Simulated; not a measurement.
# CF+ (triplet): one geometry, many settings at distance C1–F2 = 0.972 Å

Aim: run CF+ (triplet) at one geometry under a spread of methods and options, and see what each costs and gives.

Computed with an electronic-structure code, Gaussian basis. Level: the settings change from run to run.

19 further runs of the same task are left out: 17 that didn't finish, 2 set aside as unsound or not needed. Runs told in other sessions of the task aren't counted.

### Step 1. The system

The geometry derives from a PBE0/def2-TZVP stationary point (not a proven minimum). One bond is set to the value named and the two fragments are kept rigid.

2 atoms, charge 1, spin multiplicity 3.

Atoms are counted from 1 here; the program's logs count them from 0.

Bond lengths: C1–F2 0.972 Å.

### Step 2. BCCD(T) on ROHF/STO-3G

The input, in.yaml:

```yaml
crystal:
  periodic: [false, false, false]
  atoms:
    - {symbol: C, position_ang: [0.000000, 0.000000, 0.000000]}
    - {symbol: F, position_ang: [0.000000, 0.000000, 0.972000]}
basis:
  gaussian: {orbitals: STO-3G}
total_charge: 1
magnetization: {spin_polarized: false, initial_magnetization: 2}
correlation: {method: bccd_t, electrons: all}
scf: {omitted_lower_state_checks: [cluster_reference]}
```

The run is started by

```
$ dft run in.yaml --threads 1 --pin off --events-out ev --progress --plain --max-ram 2393MiB
```

Output:

```text
Functional definition: HF
  name "HF"
  cite "Fock, Z. Phys. 61, 126 (1930) doi:10.1007/BF01340294"
  parent pbe
  exchange = exact_x
  correlation = 0
these checks for a lower state are left out or cut short: cluster_reference
138 factors; integrals over basis functions are off by at most 8.7e-6 eV
mean field evaluation 1: about -3663.2185 eV, gradient 2.0e1 eV
mean field evaluation 2: about -3663.2749 eV, gradient 2.0e1 eV
mean field evaluation 4: about -3664.9202 eV, gradient 1.3e0 eV
mean field evaluation 8: about -3664.9320 eV, gradient 1.4e-5 eV
mean field evaluation 16: about -3664.9320 eV, gradient 2.1e-5 eV
mean field -3664.93202568 eV, -134.6837677638 hartree, gradient 1.2e-6 eV, S^2 2.000000; 2 other end points of the search recorded, 0 dependent functions left out
reference -3664.93202568 eV, -134.6837677638 hartree; 8, 6 occupied and 2, 4 virtual orbitals, 138 factors
second order -1.29226031 eV of doubles, -0.02298814 eV of singles
cycle   1  -1.47619272 eV  change   -1.6e-1 eV  update   5.2e-2
cycle   2  -1.56672295 eV  change   -9.1e-2 eV  update   1.8e-2
cycle   3  -1.58918990 eV  change   -2.2e-2 eV  update   9.7e-3
cycle   4  -1.59166816 eV  change   -2.5e-3 eV  update   3.0e-3
cycle   5  -1.59343740 eV  change   -1.8e-3 eV  update   1.2e-3
cycle   6  -1.59404014 eV  change   -6.0e-4 eV  update   5.3e-4
cycle   7  -1.59434914 eV  change   -3.1e-4 eV  update   2.3e-4
cycle   8  -1.59451682 eV  change   -1.7e-4 eV  update   4.1e-5
cycle   9  -1.59447073 eV  change    4.6e-5 eV  update   1.1e-5
cycle  10  -1.59448705 eV  change   -1.6e-5 eV  update   4.0e-6
cycle  11  -1.59448712 eV  change   -7.1e-8 eV  update   9.8e-7
perturbative correction -0.07206166 eV, -0.0026482171 hartree
Total energy: -3666.59857446 eV, -134.7450123016 hartree
Checks for a lower state left out: cluster_reference
```

It took 0.27 s on 1 thread of Arm Neoverse V1, shared host.

From the report: correlation -1.6665 eV; largest double amplitude 0.09.

### Step 3. CCSD on UHF/6-31G

The input, in.yaml:

```yaml
crystal:
  periodic: [false, false, false]
  atoms:
    - {symbol: C, position_ang: [0.000000, 0.000000, 0.000000]}
    - {symbol: F, position_ang: [0.000000, 0.000000, 0.972000]}
basis:
  gaussian: {orbitals: 6-31G}
total_charge: 1
magnetization: {spin_polarized: true, initial_magnetization: 2}
correlation: {method: ccsd, electrons: all, diis_vectors: 1}
accuracy: high
scf: {omitted_lower_state_checks: [cluster_reference]}
```

Launched as before.

Output:

```text
Functional definition: HF
  name "HF"
  cite "Fock, Z. Phys. 61, 126 (1930) doi:10.1007/BF01340294"
  parent pbe
  exchange = exact_x
  correlation = 0
these checks for a lower state are left out or cut short: cluster_reference
353 factors; integrals over basis functions are off by at most 3.9e-9 eV
mean field evaluation 1: about -3710.1815 eV, gradient 3.2e1 eV
mean field evaluation 2: about -3710.2116 eV, gradient 3.2e1 eV
mean field evaluation 4: about -3713.6780 eV, gradient 2.5e0 eV
mean field evaluation 8: about -3713.7680 eV, gradient 1.5e-1 eV
mean field evaluation 16: about -3713.7684 eV, gradient 1.9e-8 eV
mean field -3713.76835958 eV, -136.4784699318 hartree, gradient 1.9e-8 eV, S^2 2.012926; 2 other end points of the search recorded, 0 dependent functions left out
reference -3713.76835958 eV, -136.4784699318 hartree; 8, 6 occupied and 10, 12 virtual orbitals, 353 factors
second order -3.92349119 eV of doubles, -0.00000000 eV of singles
cycle   1  -3.86998256 eV  change    5.4e-2 eV  update   5.4e-2
cycle   2  -3.99917916 eV  change   -1.3e-1 eV  update   1.7e-2
cycle   3  -4.01518442 eV  change   -1.6e-2 eV  update   9.8e-3
cycle   4  -4.03823314 eV  change   -2.3e-2 eV  update   4.5e-3
cycle   5  -4.03969492 eV  change   -1.5e-3 eV  update   2.4e-3
cycle   6  -4.04279943 eV  change   -3.1e-3 eV  update   1.1e-3
cycle   7  -4.04217227 eV  change    6.3e-4 eV  update   5.8e-4
cycle   8  -4.04294767 eV  change   -7.8e-4 eV  update   3.1e-4
cycle   9  -4.04282656 eV  change    1.2e-4 eV  update   1.5e-4
cycle  10  -4.04302979 eV  change   -2.0e-4 eV  update   7.5e-5
cycle  11  -4.04301801 eV  change    1.2e-5 eV  update   4.1e-5
cycle  12  -4.04307377 eV  change   -5.6e-5 eV  update   2.4e-5
cycle  13  -4.04307541 eV  change   -1.6e-6 eV  update   1.3e-5
cycle  14  -4.04309146 eV  change   -1.6e-5 eV  update   6.4e-6
cycle  15  -4.04309102 eV  change    4.4e-7 eV  update   3.3e-6
cycle  16  -4.04309476 eV  change   -3.7e-6 eV  update   1.9e-6
cycle  17  -4.04309506 eV  change   -3.0e-7 eV  update   1.1e-6
cycle  18  -4.04309643 eV  change   -1.4e-6 eV  update   5.8e-7
cycle  19  -4.04309646 eV  change   -3.4e-8 eV  update   2.9e-7
cycle  20  -4.04309676 eV  change   -3.0e-7 eV  update   1.5e-7
cycle  21  -4.04309678 eV  change   -1.2e-8 eV  update   8.3e-8
cycle  22  -4.04309689 eV  change   -1.2e-7 eV  update   4.9e-8
cycle  23  -4.04309687 eV  change    2.5e-8 eV  update   2.9e-8
cycle  24  -4.04309690 eV  change   -3.2e-8 eV  update   1.7e-8
cycle  25  -4.04309677 eV  change    1.4e-7 eV  update   6.0e-8
cycle  26  -4.04309678 eV  change   -1.5e-8 eV  update   2.3e-8
cycle  27  -4.04309675 eV  change    2.7e-8 eV  update   8.0e-9
cycle  28  -4.04309676 eV  change   -6.7e-9 eV  update   3.3e-9
cycle  29  -4.04309676 eV  change    2.8e-9 eV  update   1.4e-9
cycle  30  -4.04309676 eV  change   -2.1e-9 eV  update  7.4e-10
cycle  31  -4.04309676 eV  change   2.1e-10 eV  update  4.0e-10
Total energy: -3717.81145634 eV, -136.6270509972 hartree
Checks for a lower state left out: cluster_reference
```

Wall time 0.42 s (1 thread of Arm Neoverse V1, shared host).

From the report: ⟨S²⟩ of the determinant 2.013 (pure triplet: 2.00); correlation -4.0431 eV; T1 0.013; largest double amplitude 0.06.

### Step 4. CCSDT on ROHF/6-31++G**

The input, in.yaml:

```yaml
crystal:
  periodic: [false, false, false]
  atoms:
    - {symbol: C, position_ang: [0.000000, 0.000000, 0.000000]}
    - {symbol: F, position_ang: [0.000000, 0.000000, 0.972000]}
basis:
  gaussian: {orbitals: "6-31++G**"}
total_charge: 1
magnetization: {spin_polarized: false, initial_magnetization: 2}
correlation: {method: ccsdt, electrons: outside_noble_gas}
accuracy: high
scf: {omitted_lower_state_checks: [cluster_reference]}
```

The command is unchanged.

Output:

```text
Functional definition: HF
  name "HF"
  cite "Fock, Z. Phys. 61, 126 (1930) doi:10.1007/BF01340294"
  parent pbe
  exchange = exact_x
  correlation = 0
these checks for a lower state are left out or cut short: cluster_reference
634 factors; integrals over basis functions are off by at most 3.0e-9 eV
mean field evaluation 1: about -3712.3856 eV, gradient 4.7e1 eV
mean field evaluation 2: about -3712.3916 eV, gradient 4.7e1 eV
mean field evaluation 4: about -3716.2421 eV, gradient 2.6e0 eV
mean field evaluation 8: about -3716.2674 eV, gradient 1.3e-4 eV
mean field evaluation 16: about -3716.2772 eV, gradient 2.7e-2 eV
mean field -3716.26739006 eV, -136.5703076082 hartree, gradient 1.3e-8 eV, S^2 2.000000; 2 other end points of the search recorded, 0 dependent functions left out
2 core orbitals not correlated: weight in the atoms' cores, before any rotation towards them, 1.000 or more for the frozen orbitals, at most 0.000 for the correlated occupied ones
reference -3716.26739006 eV, -136.5703076082 hartree; 6, 4 occupied and 30, 32 virtual orbitals, 634 factors
second order -5.58256891 eV of doubles, -0.05754975 eV of singles
cycle   1  -5.68356344 eV  change   -4.2e-2 eV  update   6.5e-2
cycle   2  -5.90920012 eV  change   -2.3e-1 eV  update   2.6e-2
cycle   3  -6.02788682 eV  change   -1.2e-1 eV  update   1.3e-2
cycle   4  -6.01755772 eV  change    1.0e-2 eV  update   3.5e-3
cycle   5  -6.01302984 eV  change    4.5e-3 eV  update   1.9e-3
cycle   6  -6.01550810 eV  change   -2.5e-3 eV  update   9.0e-4
cycle   7  -6.01691526 eV  change   -1.4e-3 eV  update   4.8e-4
cycle   8  -6.01649469 eV  change    4.2e-4 eV  update   1.6e-4
cycle   9  -6.01647756 eV  change    1.7e-5 eV  update   6.3e-5
cycle  10  -6.01650029 eV  change   -2.3e-5 eV  update   2.5e-5
cycle  11  -6.01649991 eV  change    3.8e-7 eV  update   1.0e-5
cycle  12  -6.01651097 eV  change   -1.1e-5 eV  update   4.1e-6
cycle  13  -6.01651091 eV  change    6.6e-8 eV  update   1.5e-6
cycle  14  -6.01651030 eV  change    6.1e-7 eV  update   6.4e-7
cycle  15  -6.01651098 eV  change   -6.8e-7 eV  update   2.7e-7
cycle  16  -6.01651118 eV  change   -2.0e-7 eV  update   1.3e-7
cycle  17  -6.01651124 eV  change   -5.5e-8 eV  update   6.6e-8
cycle  18  -6.01651130 eV  change   -6.6e-8 eV  update   3.6e-8
cycle  19  -6.01651132 eV  change   -2.1e-8 eV  update   1.9e-8
cycle  20  -6.01651132 eV  change    6.7e-9 eV  update   1.3e-8
cycle  21  -6.01651133 eV  change   -7.3e-9 eV  update   6.9e-9
cycle  22  -6.01651133 eV  change  -4.3e-10 eV  update   3.6e-9
cycle  23  -6.01651133 eV  change  -8.0e-10 eV  update   1.0e-9
cycle  24  -6.01651133 eV  change  -2.8e-10 eV  update  3.5e-10
Total energy: -3722.28390139 eV, -136.7914103213 hartree
Checks for a lower state left out: cluster_reference
```

Wall time 9.5 s (1 thread of Arm Neoverse V1, shared host).

From the report: correlation -6.0165 eV; T1 0.018; largest double amplitude 0.05.

### Step 5. CASSCF(4,3)/6-31G

The input, in.yaml:

```yaml
crystal:
  periodic: [false, false, false]
  atoms:
    - {symbol: C, position_ang: [0.000000, 0.000000, 0.000000]}
    - {symbol: F, position_ang: [0.000000, 0.000000, 0.972000]}
basis:
  gaussian: {orbitals: 6-31G}
total_charge: 1
magnetization: {spin_polarized: false, initial_magnetization: 2}
correlation: {active_space: {window: {electrons: 4, orbitals: 3}}}
accuracy: high
```

Launched as before.

Output:

```text
Functional definition: HF
  name "HF"
  cite "Fock, Z. Phys. 61, 126 (1930) doi:10.1007/BF01340294"
  parent pbe
  exchange = exact_x
  correlation = 0
353 factors; integrals over basis functions are off by at most 3.9e-9 eV
mean field evaluation 1: about -3710.0303 eV, gradient 4.4e1 eV
mean field evaluation 2: about -3710.0561 eV, gradient 4.4e1 eV
mean field evaluation 4: about -3713.6490 eV, gradient 2.3e0 eV
mean field evaluation 8: about -3713.6717 eV, gradient 1.2e-1 eV
mean field evaluation 16: about -3713.6718 eV, gradient 1.7e-8 eV
mean field -3713.67179424 eV, -136.4749212213 hartree, gradient 1.7e-8 eV, S^2 2.000000; 2 other end points of the search recorded, 0 dependent functions left out
reference -3713.67179424 eV, -136.4749212213 hartree; 8, 6 occupied and 10, 12 virtual orbitals, 353 factors
state -3713.67179424 eV, -136.4749212213 hartree
Total energy: -3713.67179424 eV, -136.4749212213 hartree
```

Wall time 0.18 s (1 thread of Arm Neoverse V1, shared host).

From the report: 9 determinants; active occupations 2.00, 1.00, 1.00. With so small a space the active step adds no correlation: the energy is the mean field's.

[end of part 1 of 2]
